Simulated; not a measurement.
System: 1T (CdI2-type) ZrSe₂. Method: revPBE (plane waves, PAW).

Run with plane-wave cutoff 520 eV, 12×12×6 k mesh (along the axes of the cell as run), Fermi–Dirac smearing 0.01 eV, scalar-relativistic PAW data made under PBE.

Computed at the level's own relaxed cell.

Problem. Predict the band gap, equilibrium lattice constant a and equilibrium volume per atom.

Solution. 
* **band gap**: 0.58 eV
* **equilibrium lattice constant a**: 3.828 Å
* **equilibrium volume per atom**: 38.34 Å³/atom

Measured, for comparison: band gap 1.18 eV (temperature not stated, no zero-point or thermal correction, fundamental, indirect, our sources range from 0.90 to 1.20; as tabulated in Rybak et al. (2022), arXiv:2210.12074); lattice constant a 3.77 Å (temperature not stated, no zero-point or thermal correction; as tabulated in Björkman (2014), arXiv:1406.2436). Computed (rounded) less measured: lattice constant a +1.5 %.

Note: revPBE has no dispersion term and barely binds the layers here. The relaxed cell has c = 8.96 Å, far longer than in the real crystal, and the band gap belongs to this expanded cell. The energy minimum is very shallow: the volume above comes from a fit to energies, while the relaxed cell, which gives a and the gap, has 37.92 Å³/atom.

Spin–orbit coupling is not included.

Static lattice: no zero-point or thermal effects.

Computing time: about 19 core-minutes (a rough figure).
